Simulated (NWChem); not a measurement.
# r2SCAN/6-311+G(d,p) run of C2H4F2 (1,1-difluoroethane)

We compute energy and forces of C2H4F2 (1,1-difluoroethane). 

The results are computed with NWChem 7.3.0.

## Step 1: The molecule

C2H4F2: 8 atoms, total charge 0, spin state singlet. SMILES: `CC(F)F`. Geometry: relaxed at PBE0-D4/def2-TZVP.

Bond lengths: C1–C2 1.497 Å, C2–F3 1.361 Å, C2–F4 1.361 Å, C1–H5 1.091 Å, C1–H6 1.091 Å, C1–H7 1.090 Å, C2–H8 1.095 Å. Some angles: C1–C2–F3 110.3°, C1–C2–F4 110.3°, F3–C2–F4 107.0°, C1–C2–H8 114.0°, F3–C2–H8 107.5°, F4–C2–H8 107.5°, C2–C1–H5 109.4°, C2–C1–H6 109.9°, C2–C1–H7 109.9°, H5–C1–H6 109.3°.

## Step 2: Energy and forces at r2SCAN/6-311+G(d,p)

calc.xyz

```xyz
8
C2H4F2 r2SCAN
C      0.003300     0.777600     0.023300
C     -0.052000    -0.718200    -0.008200
F      0.925500    -1.243400     0.779100
F      0.168200    -1.172100    -1.271900
H      0.981400     1.111900    -0.325400
H     -0.157200     1.132800     1.041800
H     -0.771000     1.190600    -0.624000
H     -1.006100    -1.136400     0.329500
```

run.py

```python
from ase.io import read
from ase.calculators.nwchem import NWChem

atoms = read('calc.xyz')

calc = NWChem(
    label='calc',
    theory='dft',
    memory='2200 mb',
    basis='6-311+G**',
    basispar='spherical bse',
    dft={'xc': 'r2scan', 'mult': '1', 'grid': 'fine', 'convergence': 'energy 1e-08', 'iterations': '100', 'mulliken': None},
)
atoms.calc = calc

forces = atoms.get_forces()
print(f"energy = {atoms.get_potential_energy():.6f} eV")
print("forces (eV/A):")
for s, f in zip(atoms.symbols, forces):
    print(f"{s:2s} {f[0]:10.5f} {f[1]:10.5f} {f[2]:10.5f}")
print("dipole (e A):", atoms.get_dipole_moment().round(4))
```

Started as:

```console
export ASE_NWCHEM_COMMAND="nwchem PREFIX.nwi > PREFIX.nwo"
python run.py
```

**Question.** What will come out? Wanted: total energy; dipole moment; HOMO energy; LUMO energy; HOMO–LUMO gap; largest force on an atom.

Answer, from the run:

At r2SCAN/6-311+G**:

```
                quantity          value
            total energy  -278.26665 Eh
           dipole moment         2.35 D
             HOMO energy       -8.38 eV
             LUMO energy        0.65 eV
           HOMO–LUMO gap        9.03 eV
largest force on an atom     0.618 eV/Å
```

What this shows: The largest force is 0.62 eV/Å: the shape isn't a stationary point for this species at this level. Experiment gives 2.27 D for the dipole moment (NIST CCCBDB), so the computed value is 0.08 D (4 %) too high.

**Sources of the measured values.**

NIST CCCBDB quotes, for the gas: dipole moment 2.27 D.

Time and hardware: the NWChem run behind this (8 atoms in its input) took 47 s of wall time on one thread of Intel Xeon Platinum 8375C (Ice Lake). The host was shared with other jobs, which can slow a run.
